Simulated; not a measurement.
# SiN+ (triplet): correlated methods under varied settings at distance Si1–N2 = 2.177 Å, part 2 of 2

Gaussian basis; the settings change from run to run.

## Step 8: CCSDT(Q)/B on UHF/6-31G

Input file in.yaml:

```yaml
crystal:
  periodic: [false, false, false]
  atoms:
    - {symbol: Si, position_ang: [0.000000, 0.000000, 0.000000]}
    - {symbol: N, position_ang: [0.000000, 0.000000, 2.177000]}
basis:
  gaussian: {orbitals: 6-31G}
total_charge: 1
magnetization: {spin_polarized: true, initial_magnetization: 2}
correlation: {method: ccsdt_q_b, electrons: valence}
accuracy: high
```

Run with:

```console
dft run in.yaml --threads 1 --pin off --events-out ev --progress --plain --max-ram 2393MiB
```

The log of the run:

```text
Functional definition: HF
  name "HF"
  cite "Fock, Z. Phys. 61, 126 (1930) doi:10.1007/BF01340294"
  parent pbe
  exchange = exact_x
  correlation = 0
459 factors; integrals over basis functions are off by at most 3.5e-9 eV
mean field evaluation 1: about -9318.8875 eV, gradient 3.7e1 eV
mean field evaluation 2: about -9318.9686 eV, gradient 3.6e1 eV
mean field evaluation 4: about -9328.4928 eV, gradient 7.0e0 eV
mean field evaluation 8: about -9329.1297 eV, gradient 2.6e0 eV
mean field evaluation 16: about -9331.5774 eV, gradient 3.4e-1 eV
mean field evaluation 32: about -9331.5781 eV, gradient 2.3e-1 eV
mean field evaluation 64: about -9329.0594 eV, gradient 1.8e-2 eV
mean field evaluation 96: about -9331.2310 eV, gradient 8.2e-2 eV
mean field evaluation 128: about -9331.2302 eV, gradient 1.9e-8 eV
mean field evaluation 160: about -9331.2302 eV, gradient 8.3e-9 eV
mean field evaluation 192: about -9323.4351 eV, gradient 1.2e1 eV
mean field evaluation 224: about -9331.5568 eV, gradient 5.6e-1 eV
mean field evaluation 256: about -9325.9074 eV, gradient 1.5e1 eV
mean field evaluation 288: about -9331.5795 eV, gradient 6.0e-2 eV
mean field evaluation 320: about -9329.8049 eV, gradient 3.1e-3 eV
mean field evaluation 352: about -9329.8049 eV, gradient 6.4e-4 eV
mean field evaluation 384: about -9329.4183 eV, gradient 1.5e-1 eV
mean field evaluation 416: about -9327.5944 eV, gradient 3.6e0 eV
mean field evaluation 448: about -9329.0758 eV, gradient 1.8e0 eV
mean field evaluation 480: about -9327.4425 eV, gradient 1.7e1 eV
mean field evaluation 512: about -9327.9468 eV, gradient 2.1e-4 eV
mean field evaluation 544: about -9329.4191 eV, gradient 1.0e-1 eV
mean field evaluation 576: about -9331.5796 eV, gradient 2.0e-3 eV
mean field evaluation 608: about -9329.8049 eV, gradient 1.6e-2 eV
mean field evaluation 640: about -9329.4574 eV, gradient 7.5e-3 eV
mean field evaluation 672: about -9331.2302 eV, gradient 2.1e-2 eV
mean field evaluation 704: about -9327.4293 eV, gradient 9.7e-4 eV
mean field evaluation 736: about -9328.2370 eV, gradient 2.7e-1 eV
mean field evaluation 768: about -9327.7612 eV, gradient 3.7e0 eV
mean field evaluation 800: about -9328.2246 eV, gradient 3.0e-1 eV
mean field evaluation 832: about -9328.2277 eV, gradient 2.8e-1 eV
mean field evaluation 864: about -9328.2214 eV, gradient 3.5e-1 eV
mean field evaluation 896: about -9328.2497 eV, gradient 3.0e-1 eV
mean field evaluation 928: about -9325.5686 eV, gradient 1.4e0 eV
mean field evaluation 960: about -9327.0543 eV, gradient 5.4e-3 eV
mean field evaluation 992: about -9325.8504 eV, gradient 1.2e0 eV
mean field evaluation 1024: about -9331.5796 eV, gradient 3.2e-3 eV
mean field evaluation 1056: about -9325.0715 eV, gradient 3.9e-2 eV
mean field evaluation 1088: about -9329.0594 eV, gradient 4.4e-4 eV
mean field -9331.57962416 eV, -342.9292260162 hartree, gradient 9.7e-9 eV, S^2 2.955182; 14 other end points of the search recorded, 0 dependent functions left out
determinant -9331.57962416 eV, -342.9292260162 hartree, with singles and doubles -9333.75416022 eV, -343.0091387421 hartree
determinant -9331.23021967 eV, -342.9163856377 hartree, with singles and doubles -9334.18117309 eV, -343.0248311759 hartree
determinant -9329.80490688 eV, -342.8640063588 hartree, with singles and doubles -9333.09558766 eV, -342.9849366473 hartree
determinant -9329.45744766 eV, -342.8512374680 hartree, with singles and doubles -9332.05017565 eV, -342.9465184642 hartree
determinant -9329.41969038 eV, -342.8498499135 hartree, with singles and doubles -9332.13843414 eV, -342.9497619039 hartree
determinant -9331.57962416 eV, -342.9292260162 hartree, with singles and doubles -9333.81977359 eV, -343.0115499893 hartree
determinant -9331.23021967 eV, -342.9163856377 hartree, with singles and doubles -9334.19875920 eV, -343.0254774533 hartree
mean field evaluation 1120: about -9331.2302 eV, gradient 7.5e-8 eV
6 core orbitals not correlated: weight in the atoms' cores, before any rotation towards them, 1.000 or more for the frozen orbitals, at most 0.000 for the correlated occupied ones
reference -9331.23021967 eV, -342.9163856377 hartree; 5, 3 occupied and 11, 13 virtual orbitals, 459 factors
second order -1.84472212 eV of doubles, -0.00000000 eV of singles
cycle   1  -2.27212548 eV  change   -4.3e-1 eV  update   9.1e-2
cycle   2  -2.67762413 eV  change   -4.1e-1 eV  update   5.8e-2
cycle   3  -2.83988200 eV  change   -1.6e-1 eV  update   4.3e-2
cycle   4  -2.98765356 eV  change   -1.5e-1 eV  update   2.9e-2
cycle   5  -3.03691096 eV  change   -4.9e-2 eV  update   1.5e-2
cycle   6  -3.05292688 eV  change   -1.6e-2 eV  update   9.0e-3
cycle   7  -3.05999815 eV  change   -7.1e-3 eV  update   5.8e-3
cycle   8  -3.06344131 eV  change   -3.4e-3 eV  update   3.6e-3
cycle   9  -3.06993476 eV  change   -6.5e-3 eV  update   2.4e-3
cycle  10  -3.07197864 eV  change   -2.0e-3 eV  update   1.5e-3
cycle  11  -3.07166159 eV  change    3.2e-4 eV  update   9.3e-4
cycle  12  -3.07209371 eV  change   -4.3e-4 eV  update   5.4e-4
cycle  13  -3.07234577 eV  change   -2.5e-4 eV  update   2.9e-4
cycle  14  -3.07273488 eV  change   -3.9e-4 eV  update   1.3e-4
cycle  15  -3.07278601 eV  change   -5.1e-5 eV  update   6.6e-5
cycle  16  -3.07270508 eV  change    8.1e-5 eV  update   3.9e-5
cycle  17  -3.07264635 eV  change    5.9e-5 eV  update   2.3e-5
cycle  18  -3.07260990 eV  change    3.6e-5 eV  update   1.4e-5
cycle  19  -3.07260851 eV  change    1.4e-6 eV  update   8.5e-6
cycle  20  -3.07262443 eV  change   -1.6e-5 eV  update   5.7e-6
cycle  21  -3.07263602 eV  change   -1.2e-5 eV  update   3.2e-6
cycle  22  -3.07263739 eV  change   -1.4e-6 eV  update   1.7e-6
cycle  23  -3.07263805 eV  change   -6.5e-7 eV  update   1.0e-6
cycle  24  -3.07263735 eV  change    7.0e-7 eV  update   6.7e-7
cycle  25  -3.07263739 eV  change   -4.2e-8 eV  update   4.5e-7
cycle  26  -3.07263766 eV  change   -2.8e-7 eV  update   2.8e-7
cycle  27  -3.07263782 eV  change   -1.6e-7 eV  update   1.9e-7
cycle  28  -3.07263790 eV  change   -8.1e-8 eV  update   1.1e-7
cycle  29  -3.07263804 eV  change   -1.3e-7 eV  update   7.4e-8
cycle  30  -3.07263804 eV  change   -4.5e-9 eV  update   5.1e-8
cycle  31  -3.07263805 eV  change   -1.3e-8 eV  update   4.0e-8
cycle  32  -3.07263809 eV  change   -3.4e-8 eV  update   2.5e-8
cycle  33  -3.07263811 eV  change   -2.0e-8 eV  update   1.6e-8
cycle  34  -3.07263811 eV  change   3.7e-10 eV  update   7.8e-9
cycle  35  -3.07263810 eV  change    7.2e-9 eV  update   5.0e-9
cycle  36  -3.07263810 eV  change    4.2e-9 eV  update   2.8e-9
cycle  37  -3.07263809 eV  change    1.8e-9 eV  update   1.6e-9
cycle  38  -3.07263809 eV  change   1.3e-10 eV  update  7.6e-10
perturbative correction -0.01091872 eV, -0.0004012556 hartree
Total energy: -9334.31377648 eV, -343.0297042605 hartree
```

Run time: 5.5 s. Hardware: 1 thread of Arm Neoverse V1, shared host.

From the report: ⟨S²⟩ of the determinant 2.426 (pure triplet: 2.00); correlation -3.0836 eV; T1 0.083; largest double amplitude 0.15.

## Step 9: CCSD on UHF/def2-TZVP

Input file in.yaml:

```yaml
crystal:
  periodic: [false, false, false]
  atoms:
    - {symbol: Si, position_ang: [0.000000, 0.000000, 0.000000]}
    - {symbol: N, position_ang: [0.000000, 0.000000, 2.177000]}
basis:
  gaussian: {orbitals: def2-TZVP}
total_charge: 1
magnetization: {spin_polarized: true, initial_magnetization: 2}
correlation: {method: ccsd, electrons: outside_noble_gas}
```

The command is unchanged.

The log of the run:

```text
Functional definition: HF
  name "HF"
  cite "Fock, Z. Phys. 61, 126 (1930) doi:10.1007/BF01340294"
  parent pbe
  exchange = exact_x
  correlation = 0
411 factors; integrals over basis functions are off by at most 1.6e-3 eV
mean field evaluation 1: about -9319.8110 eV, gradient 4.0e1 eV
mean field evaluation 2: about -9319.8136 eV, gradient 4.0e1 eV
mean field evaluation 4: about -9329.8623 eV, gradient 9.1e0 eV
mean field evaluation 8: about -9331.1786 eV, gradient 2.5e0 eV
mean field evaluation 16: about -9332.9766 eV, gradient 3.4e-1 eV
mean field evaluation 32: about -9332.9781 eV, gradient 7.6e-2 eV
mean field evaluation 64: about -9332.7635 eV, gradient 1.5e-3 eV
mean field evaluation 96: about -9331.5346 eV, gradient 4.8e-1 eV
mean field evaluation 128: about -9332.9452 eV, gradient 1.5e0 eV
mean field evaluation 160: about -9332.7635 eV, gradient 1.1e-3 eV
mean field evaluation 192: about -9328.7858 eV, gradient 2.4e0 eV
mean field evaluation 224: about -9332.7634 eV, gradient 9.6e-7 eV
mean field evaluation 256: about -9332.7634 eV, gradient 3.8e-2 eV
mean field evaluation 288: about -9332.7634 eV, gradient 2.8e-3 eV
mean field evaluation 320: about -9331.5357 eV, gradient 3.3e-3 eV
mean field evaluation 352: about -9331.2003 eV, gradient 8.6e-4 eV
mean field evaluation 384: about -9330.7853 eV, gradient 4.5e0 eV
mean field evaluation 416: about -9330.4136 eV, gradient 2.7e0 eV
mean field evaluation 448: about -9329.3540 eV, gradient 4.0e0 eV
mean field evaluation 480: about -9329.6927 eV, gradient 1.3e0 eV
mean field evaluation 512: about -9329.7025 eV, gradient 1.2e0 eV
mean field evaluation 544: about -9330.9003 eV, gradient 2.0e0 eV
mean field evaluation 576: about -9329.8164 eV, gradient 7.7e-1 eV
mean field evaluation 608: about -9329.6879 eV, gradient 1.2e0 eV
mean field evaluation 640: about -9329.8866 eV, gradient 7.0e-1 eV
mean field evaluation 672: about -9328.9222 eV, gradient 1.6e0 eV
mean field evaluation 704: about -9329.6239 eV, gradient 4.4e-1 eV
mean field evaluation 736: about -9331.1987 eV, gradient 1.9e-1 eV
mean field evaluation 768: about -9332.9784 eV, gradient 3.4e-2 eV
mean field evaluation 800: about -9331.5357 eV, gradient 5.1e-3 eV
mean field evaluation 832: about -9332.7633 eV, gradient 7.0e-2 eV
mean field evaluation 864: about -9331.2465 eV, gradient 9.0e-4 eV
mean field evaluation 896: about -9328.9466 eV, gradient 5.7e-4 eV
mean field evaluation 928: about -9329.8142 eV, gradient 6.5e-1 eV
mean field evaluation 960: about -9329.8414 eV, gradient 8.8e-1 eV
mean field evaluation 992: about -9329.7092 eV, gradient 1.0e0 eV
mean field evaluation 1024: about -9329.2591 eV, gradient 4.1e0 eV
mean field evaluation 1056: about -9329.9951 eV, gradient 5.8e0 eV
mean field -9332.97837036 eV, -342.9806289909 hartree, gradient 2.0e-6 eV, S^2 2.976154; 19 other end points of the search recorded, 0 dependent functions left out
determinant -9332.97837036 eV, -342.9806289909 hartree, with singles and doubles -9338.04145933 eV, -343.1666940787 hartree
determinant -9332.76341598 eV, -342.9727295632 hartree, with singles and doubles -9338.72910510 eV, -343.1919645943 hartree
determinant -9331.53571947 eV, -342.9276125484 hartree, with singles and doubles -9337.26573860 eV, -343.1381868674 hartree
determinant -9331.24647274 eV, -342.9169829273 hartree, with singles and doubles -9336.36563173 eV, -343.1051085503 hartree
determinant -9331.20027082 eV, -342.9152850378 hartree, with singles and doubles -9336.46537649 eV, -343.1087741026 hartree
determinant -9329.62953251 eV, -342.8575614698 hartree, with singles and doubles -9335.20515307 eV, -343.0624617459 hartree
determinant -9332.97837036 eV, -342.9806289909 hartree, with singles and doubles -9338.02989988 eV, -343.1662692765 hartree
determinant -9332.76341598 eV, -342.9727295632 hartree, with singles and doubles -9338.68183785 eV, -343.1902275551 hartree
6 core orbitals not correlated: weight in the atoms' cores, before any rotation towards them, 1.000 or more for the frozen orbitals, at most 0.000 for the correlated occupied ones
reference -9332.76341598 eV, -342.9727295632 hartree; 5, 3 occupied and 57, 59 virtual orbitals, 411 factors
second order -4.68489629 eV of doubles, -0.00000000 eV of singles
cycle   1  -5.91842102 eV  change    8.4e-7 eV  update   2.3e-6
Total energy: -9338.68183701 eV, -343.1902275241 hartree
```

Wall time 17 s (1 thread of Arm Neoverse V1, shared host).

From the report: ⟨S²⟩ of the determinant 2.331 (pure triplet: 2.00); correlation -5.9184 eV; T1 0.065; largest double amplitude 0.11.

## Step 10: MP2 on ROHF/6-31G

Input file in.yaml:

```yaml
crystal:
  periodic: [false, false, false]
  atoms:
    - {symbol: Si, position_ang: [0.000000, 0.000000, 0.000000]}
    - {symbol: N, position_ang: [0.000000, 0.000000, 2.177000]}
basis:
  gaussian: {orbitals: 6-31G, fitting: {mean_field: def2-universal-jkfit}}
total_charge: 1
magnetization: {spin_polarized: false, initial_magnetization: 2}
correlation: {method: mp2, electrons: outside_noble_gas}
output: {forces: true}
```

Launched as before.

The log of the run:

```text
Functional definition: HF
  name "HF"
  cite "Fock, Z. Phys. 61, 126 (1930) doi:10.1007/BF01340294"
  parent pbe
  exchange = exact_x
  correlation = 0
205 factors; integrals over basis functions are off by at most 2.0e-3 eV
mean field evaluation 1: about -9318.5942 eV, gradient 4.4e1 eV
mean field evaluation 2: about -9270.2704 eV, gradient 8.8e1 eV
mean field evaluation 4: about -9328.7197 eV, gradient 7.2e0 eV
mean field evaluation 8: about -9329.0450 eV, gradient 3.4e-1 eV
mean field evaluation 16: about -9330.6919 eV, gradient 5.9e-1 eV
mean field evaluation 32: about -9328.0223 eV, gradient 1.2e1 eV
mean field evaluation 64: about -9327.0401 eV, gradient 2.1e1 eV
mean field -9330.69989465 eV, -342.8968965528 hartree, gradient 1.0e-6 eV, S^2 2.000000; 8 other end points of the search recorded, 0 dependent functions left out
mean field evaluation 96: about -9329.6099 eV, gradient 2.9e0 eV
unrestricted determinant -9331.57932236 eV, -342.9292149250 hartree, S^2 2.9552
6 core orbitals not correlated: weight in the atoms' cores, before any rotation towards them, 1.000 or more for the frozen orbitals, at most 0.000 for the correlated occupied ones
reference -9330.69989465 eV, -342.8968965528 hartree; 5, 3 occupied and 11, 13 virtual orbitals, 205 factors
second order -2.54099972 eV of doubles, -0.04738770 eV of singles
the calculation of the forces begins
Total energy: -9333.28828207 eV, -342.9920180360 hartree
Atom 0 at     0.000000     0.000000     0.000000 Å, force    -0.000000     0.000000     2.016572 eV/Å
Atom 1 at     0.000000     0.000000     2.177000 Å, force     0.000000    -0.000000    -2.016572 eV/Å
Dipole moment:    -0.000000     0.000000    -0.844187 e Å
```

It took 0.33 s on 1 thread of Arm Neoverse V1, shared host.

## Step 11: The runs in one table

Where basis and cores are those of an earlier FCI/6-31G run (-9334.3115 eV), and the records show the same count of frozen orbitals and kind of state, the miss against it is given; a blank cell means that this couldn't be shown. † marks a result that the program doubts.

```csv
level,correlated,functions,energy (eV),from FCI (meV),time
"CASSCF(6,5)/def2-mTZVP",,41,-9333.2504,,1.8 s
CISD/6-31G,outside noble gas,22,-9333.9681,343.5,0.93 s
CISDT/6-31G,outside noble gas,22,-9334.1057,205.9,1.4 s
CCSD(T)/cc-pVTZ (on B3LYP orbitals),outside noble gas,64,-9339.0114,,7 s
"NEVPT2(8,6)/6-31++G**",outside noble gas,42,-9335.7106,,1.8 s
BCCD on UHF/6-31G †,outside noble gas,22,-9334.1409,170.7,2 s
CCSDT(Q)/B on UHF/6-31G,valence,22,-9334.3138,-2.2,5.5 s
CCSD on UHF/def2-TZVP,outside noble gas,68,-9338.6818,,17 s
MP2 on ROHF/6-31G,outside noble gas,22,-9333.2883,1023.3,0.33 s
```

## Step 12: Summary of results

This closing draws on all 2 parts.

```
quantity                        value
    runs                            9
quickest    MP2 on ROHF/6-31G, 0.33 s
 slowest  CCSD on UHF/def2-TZVP, 17 s
```

What this shows: Total energies in different bases, with other cores or another treatment of relativity can't be set against each other. CCSD on UHF/def2-TZVP took 50 times as long as MP2 on ROHF/6-31G; the jobs differ in more than the method. Among the correlated runs with a miss given, it spans -2 to +1023 meV.
